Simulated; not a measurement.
# MgNH (triplet): from Hartree-Fock to the top rungs at distance N1–Mg2 = 1.882 Å, 6-31G

How much of the correlation energy of MgNH (triplet) does each wave-function method recover here?

Program: an electronic-structure code, Gaussian basis. Level of theory: 6-31G, core rule «outside noble gas», up to 6 orbitals frozen. These are calculated values, not measurements.

The runs, in order: UHF; CCSD(T) on ROHF; CCSD(T) on UHF; BCCD(T) on ROHF; CISD as a restricted active space (open shells left free, so some higher excitations enter); CCSDT(Q) on ROHF; CCSDT(Q) on UHF; CISDTQ; CCSDTQ on ROHF; CCSDTQ on UHF; CASSCF and MRCISD+Q, 4 electrons in 4 orbitals; CASSCF and NEVPT2, 4 electrons in 4 orbitals; Full CI.

29 further runs of the same task are left out: 14 for a known fault of the program, 12 that didn't finish, 3 set aside as unsound or not needed. Runs told in other sessions of the task aren't counted.

## Step 1: What is computed

The geometry derives from a PBE0/def2-TZVP stationary point (not a proven minimum). One bond is set to the value named and the two fragments are kept rigid.

3 atoms, charge 0, spin multiplicity 3.

Atoms are counted from 1 here; the program's logs count them from 0.

Bond lengths: N1–Mg2 1.882 Å, N1–H3 1.011 Å. Angles: Mg2–N1–H3 180.0°.

In the tables R marks a restricted open-shell determinant and U an unrestricted one; 'pair' is the active space of 4 electrons in 4 orbitals; energies count from the table's Hartree-Fock row.

## Step 2: UHF

The input, in.yaml:

```yaml
crystal:
  periodic: [false, false, false]
  atoms:
    - {symbol: N, position_ang: [0.000000, 0.000000, 0.290233]}
    - {symbol: Mg, position_ang: [0.000000, 0.000000, -1.591467]}
    - {symbol: H, position_ang: [0.000000, 0.000000, 1.301233]}
basis:
  gaussian: {orbitals: 6-31G}
magnetization: {spin_polarized: true, initial_magnetization: 2}
hamiltonian: {xc: hf}
output: {orbitals: {seedname: orbitals}}
```

The run is started by

```bash
$ dft run in.yaml --threads 1 --pin off --events-out ev --progress --plain --max-ram 2393MiB
```

The log of the run:

```text
Functional definition: HF
  name "HF"
  cite "Fock, Z. Phys. 61, 126 (1930) doi:10.1007/BF01340294"
  parent pbe
  exchange = exact_x
  correlation = 0
296 factors; integrals over basis functions are off by at most 2.7e-4 eV
mean field evaluation 1: about -6924.8962 eV, gradient 1.6e1 eV
mean field evaluation 2: about -6924.9414 eV, gradient 1.6e1 eV
mean field evaluation 4: about -6926.6899 eV, gradient 1.6e0 eV
mean field evaluation 8: about -6926.7700 eV, gradient 1.9e-1 eV
mean field evaluation 16: about -6922.4348 eV, gradient 1.7e1 eV
mean field evaluation 32: about -6925.0660 eV, gradient 2.7e-1 eV
mean field -6926.77109342 eV, -254.5541425490 hartree, gradient 2.5e-5 eV, S^2 2.006330; 0 other end points of the search recorded, 0 dependent functions left out
reference -6926.77109342 eV, -254.5541425490 hartree; 11, 9 occupied and 13, 15 virtual orbitals, 296 factors
Total energy: -6926.77109342 eV, -254.5541425490 hartree
```

Wall time 0.18 s (1 thread of Arm Neoverse V2, shared host).

From the report: ⟨S²⟩ of the determinant 2.006 (pure triplet: 2.00).

## Step 3: CCSD(T) on ROHF

Edit in.yaml of step 2 so:

```diff
@@ -8,4 +8,4 @@
   gaussian: {orbitals: 6-31G}
-magnetization: {spin_polarized: true, initial_magnetization: 2}
-hamiltonian: {xc: hf}
-output: {orbitals: {seedname: orbitals}}
+magnetization: {spin_polarized: false, initial_magnetization: 2}
+correlation: {method: ccsd_t, electrons: outside_noble_gas}
+output: {forces: true}
```

Same command.

The log of the run (excerpt; [...] marks lines left out):

```text
Functional definition: HF
  name "HF"
  cite "Fock, Z. Phys. 61, 126 (1930) doi:10.1007/BF01340294"
  parent pbe
[...]
296 factors; integrals over basis functions are off by at most 2.7e-4 eV
[...]
mean field -6926.72735516 eV, -254.5525351976 hartree, gradient 2.7e-6 eV, S^2 2.000000; 5 other end points of the search recorded, 0 dependent functions left out
[...]
determinant -6926.72735516 eV, -254.5525351976 hartree, with singles and doubles -6929.59419369 eV, -254.6578895703 hartree
determinant -6924.94714576 eV, -254.4871137088 hartree, with singles and doubles -6927.82162696 eV, -254.5927489445 hartree
6 core orbitals not correlated: weight in the atoms' cores, before any rotation towards them, 1.000 or more for the frozen orbitals, at most 0.000 for the correlated occupied ones
reference -6926.72735516 eV, -254.5525351976 hartree; 5, 3 occupied and 13, 15 virtual orbitals, 296 factors
second order -2.48294896 eV of doubles, -0.02120204 eV of singles
cycle   1  -2.86788198 eV  change   -1.0e-3 eV  update   1.7e-3
[...]
cycle  10  -2.86988917 eV  change   -2.8e-7 eV  update   7.7e-7
perturbative correction -0.05557651 eV, -0.0020423989 hartree
[...]
Total energy: -6929.65282083 eV, -254.6600440782 hartree
Atom 0 at     0.000000     0.000000     0.290233 Å, force    -0.000000     0.000000    -0.082547 eV/Å
Atom 1 at     0.000000     0.000000    -1.591467 Å, force    -0.000000     0.000000    -0.408967 eV/Å
Atom 2 at     0.000000     0.000000     1.301233 Å, force    -0.000000    -0.000000     0.491514 eV/Å
Dipole moment:     0.000000    -0.000000    -0.086458 e Å
```

It took 0.78 s on 1 thread of Arm Neoverse V2, shared host.

From the report: correlation -2.9255 eV; T1 0.028; largest double amplitude 0.05.

## Step 4: CCSD(T) on UHF

Edit in.yaml of step 3 so:

```diff
@@ -8,3 +8,3 @@
   gaussian: {orbitals: 6-31G}
-magnetization: {spin_polarized: false, initial_magnetization: 2}
+magnetization: {spin_polarized: true, initial_magnetization: 2}
 correlation: {method: ccsd_t, electrons: outside_noble_gas}
```

Same command.

The log of the run (excerpt; [...] marks lines left out):

```text
Functional definition: HF
  name "HF"
  cite "Fock, Z. Phys. 61, 126 (1930) doi:10.1007/BF01340294"
  parent pbe
[...]
296 factors; integrals over basis functions are off by at most 2.7e-4 eV
[...]
mean field -6926.77109342 eV, -254.5541425490 hartree, gradient 1.8e-6 eV, S^2 2.006330; 7 other end points of the search recorded, 0 dependent functions left out
determinant -6926.77109342 eV, -254.5541425490 hartree, with singles and doubles -6929.59505647 eV, -254.6579212771 hartree
determinant -6925.09145035 eV, -254.4924168048 hartree, with singles and doubles -6927.82338339 eV, -254.5928134923 hartree
6 core orbitals not correlated: weight in the atoms' cores, before any rotation towards them, 1.000 or more for the frozen orbitals, at most 0.000 for the correlated occupied ones
reference -6926.77109342 eV, -254.5541425490 hartree; 5, 3 occupied and 13, 15 virtual orbitals, 296 factors
second order -2.47201912 eV of doubles, -0.00000000 eV of singles
cycle   1  -2.82501097 eV  change   -1.0e-3 eV  update   1.8e-3
[...]
cycle  10  -2.82714477 eV  change   -3.3e-8 eV  update   7.6e-7
perturbative correction -0.05505273 eV, -0.0020231503 hartree
[...]
Total energy: -6929.65329091 eV, -254.6600613534 hartree
Atom 0 at     0.000000     0.000000     0.290233 Å, force     0.000000    -0.000000    -0.082600 eV/Å
Atom 1 at     0.000000     0.000000    -1.591467 Å, force    -0.000000    -0.000000    -0.408379 eV/Å
Atom 2 at     0.000000     0.000000     1.301233 Å, force     0.000000    -0.000000     0.490979 eV/Å
Dipole moment:     0.000000     0.000000    -0.086851 e Å
```

It took 0.9 s on 1 thread of Arm Neoverse V2, shared host.

From the report: ⟨S²⟩ of the determinant 2.006 (pure triplet: 2.00); correlation -2.8822 eV; T1 0.026; largest double amplitude 0.05.

## Step 5: BCCD(T) on ROHF

Edit in.yaml of step 4 so:

```diff
@@ -8,4 +8,3 @@
   gaussian: {orbitals: 6-31G}
-magnetization: {spin_polarized: true, initial_magnetization: 2}
-correlation: {method: ccsd_t, electrons: outside_noble_gas}
-output: {forces: true}
+magnetization: {spin_polarized: false, initial_magnetization: 2}
+correlation: {method: bccd_t, electrons: outside_noble_gas}
```

The command is unchanged.

The log of the run (excerpt; [...] marks lines left out):

```text
Functional definition: HF
  name "HF"
  cite "Fock, Z. Phys. 61, 126 (1930) doi:10.1007/BF01340294"
  parent pbe
[...]
296 factors; integrals over basis functions are off by at most 2.7e-4 eV
[...]
mean field -6926.72735516 eV, -254.5525351976 hartree, gradient 2.7e-6 eV, S^2 2.000000; 5 other end points of the search recorded, 0 dependent functions left out
[...]
determinant -6926.72735516 eV, -254.5525351976 hartree, with singles and doubles -6929.59419369 eV, -254.6578895703 hartree
determinant -6924.94714576 eV, -254.4871137088 hartree, with singles and doubles -6927.82162696 eV, -254.5927489445 hartree
6 core orbitals not correlated: weight in the atoms' cores, before any rotation towards them, 1.000 or more for the frozen orbitals, at most 0.000 for the correlated occupied ones
reference -6926.72735516 eV, -254.5525351976 hartree; 5, 3 occupied and 13, 15 virtual orbitals, 296 factors
second order -2.48294896 eV of doubles, -0.02120204 eV of singles
cycle   1  -2.85221940 eV  change    1.5e-2 eV  update   1.2e-2
[...]
cycle  11  -2.85367176 eV  change   -3.9e-7 eV  update   4.2e-6
perturbative correction -0.07065191 eV, -0.0025964099 hartree
Total energy: -6929.65167883 eV, -254.6600021104 hartree
```

It took 0.63 s on 1 thread of Arm Neoverse V2, shared host.

From the report: correlation -2.9243 eV; largest double amplitude 0.05.

## Step 6: CISD as a restricted active space (open shells left free, so some higher excitations enter)

Edit in.yaml of step 5 so:

```diff
@@ -9,2 +9,2 @@
 magnetization: {spin_polarized: false, initial_magnetization: 2}
-correlation: {method: bccd_t, electrons: outside_noble_gas}
+correlation: {active_space: {ras: {orbitals: [3, 2, 13], electrons: 8, max_holes: 2, max_particles: 2}, fixed_orbitals: true}}
```

The command is unchanged.

The log of the run:

```text
Functional definition: HF
  name "HF"
  cite "Fock, Z. Phys. 61, 126 (1930) doi:10.1007/BF01340294"
  parent pbe
  exchange = exact_x
  correlation = 0
296 factors; integrals over basis functions are off by at most 2.7e-4 eV
mean field evaluation 1: about -6925.0391 eV, gradient 2.1e1 eV
mean field evaluation 2: about -6925.0801 eV, gradient 2.1e1 eV
mean field evaluation 4: about -6926.6654 eV, gradient 2.9e0 eV
mean field evaluation 8: about -6926.7266 eV, gradient 2.6e-1 eV
mean field evaluation 16: about -6926.6125 eV, gradient 3.8e0 eV
mean field evaluation 32: about -6924.9471 eV, gradient 9.5e-7 eV
mean field -6926.72735516 eV, -254.5525351976 hartree, gradient 2.7e-6 eV, S^2 2.000000; 5 other end points of the search recorded, 0 dependent functions left out
reference -6926.72735516 eV, -254.5525351976 hartree; 11, 9 occupied and 13, 15 virtual orbitals, 296 factors
state -6929.49085258 eV, -254.6540918548 hartree
Total energy: -6929.49085258 eV, -254.6540918548 hartree
```

Run time: 0.57 s. Hardware: 1 thread of Arm Neoverse V2, shared host.

From the report: 3,900 determinants.

## Step 7: CCSDT(Q) on ROHF

Edit in.yaml of step 6 so:

```diff
@@ -9,2 +9,2 @@
 magnetization: {spin_polarized: false, initial_magnetization: 2}
-correlation: {active_space: {ras: {orbitals: [3, 2, 13], electrons: 8, max_holes: 2, max_particles: 2}, fixed_orbitals: true}}
+correlation: {method: ccsdt_q, electrons: outside_noble_gas}
```

The command is unchanged.

The log of the run (excerpt; [...] marks lines left out):

```text
Functional definition: HF
  name "HF"
  cite "Fock, Z. Phys. 61, 126 (1930) doi:10.1007/BF01340294"
  parent pbe
[...]
501 factors; integrals over basis functions are off by at most 1.4e-7 eV
[...]
mean field -6926.72763760 eV, -254.5525455771 hartree, gradient 2.7e-6 eV, S^2 2.000000; 5 other end points of the search recorded, 0 dependent functions left out
[...]
determinant -6926.72763760 eV, -254.5525455771 hartree, with singles and doubles -6929.59446686 eV, -254.6578996093 hartree
determinant -6924.94740734 eV, -254.4871233218 hartree, with singles and doubles -6927.82189918 eV, -254.5927589484 hartree
6 core orbitals not correlated: weight in the atoms' cores, before any rotation towards them, 1.000 or more for the frozen orbitals, at most 0.000 for the correlated occupied ones
reference -6926.72763760 eV, -254.5525455771 hartree; 5, 3 occupied and 13, 15 virtual orbitals, 501 factors
second order -2.48295593 eV of doubles, -0.02120159 eV of singles
cycle   1  -2.68456119 eV  change   -1.8e-1 eV  update   6.9e-2
[...]
cycle  23  -2.93816691 eV  change   -2.6e-7 eV  update   3.6e-7
perturbative correction -0.00742002 eV, -0.0002726807 hartree
Total energy: -6929.67322453 eV, -254.6607939004 hartree
```

Run time: 2.8 s. Hardware: 1 thread of Arm Neoverse V2, shared host.

From the report: correlation -2.9456 eV; T1 0.028; largest double amplitude 0.05.

## Step 8: CCSDT(Q) on UHF

Edit in.yaml of step 7 so:

```diff
@@ -8,3 +8,3 @@
   gaussian: {orbitals: 6-31G}
-magnetization: {spin_polarized: false, initial_magnetization: 2}
+magnetization: {spin_polarized: true, initial_magnetization: 2}
 correlation: {method: ccsdt_q, electrons: outside_noble_gas}
```

Same command.

The log of the run (excerpt; [...] marks lines left out):

```text
Functional definition: HF
  name "HF"
  cite "Fock, Z. Phys. 61, 126 (1930) doi:10.1007/BF01340294"
  parent pbe
[...]
501 factors; integrals over basis functions are off by at most 1.4e-7 eV
[...]
mean field -6926.77137464 eV, -254.5541528837 hartree, gradient 1.8e-6 eV, S^2 2.006329; 7 other end points of the search recorded, 0 dependent functions left out
determinant -6926.77137464 eV, -254.5541528837 hartree, with singles and doubles -6929.59532983 eV, -254.6579313230 hartree
determinant -6925.09171114 eV, -254.4924263888 hartree, with singles and doubles -6927.82365520 eV, -254.5928234809 hartree
6 core orbitals not correlated: weight in the atoms' cores, before any rotation towards them, 1.000 or more for the frozen orbitals, at most 0.000 for the correlated occupied ones
reference -6926.77137464 eV, -254.5541528837 hartree; 5, 3 occupied and 13, 15 virtual orbitals, 501 factors
second order -2.47202645 eV of doubles, -0.00000000 eV of singles
cycle   1  -2.64570218 eV  change   -1.7e-1 eV  update   6.9e-2
[...]
cycle  22  -2.89511209 eV  change   -4.8e-7 eV  update   4.1e-7
perturbative correction -0.00897193 eV, -0.0003297124 hartree
Total energy: -6929.67545866 eV, -254.6608760029 hartree
```

Run time: 2.7 s. Hardware: 1 thread of Arm Neoverse V2, shared host.

From the report: ⟨S²⟩ of the determinant 2.006 (pure triplet: 2.00); correlation -2.9041 eV; T1 0.026; largest double amplitude 0.05.

(Part 1 of 2 ends here.)
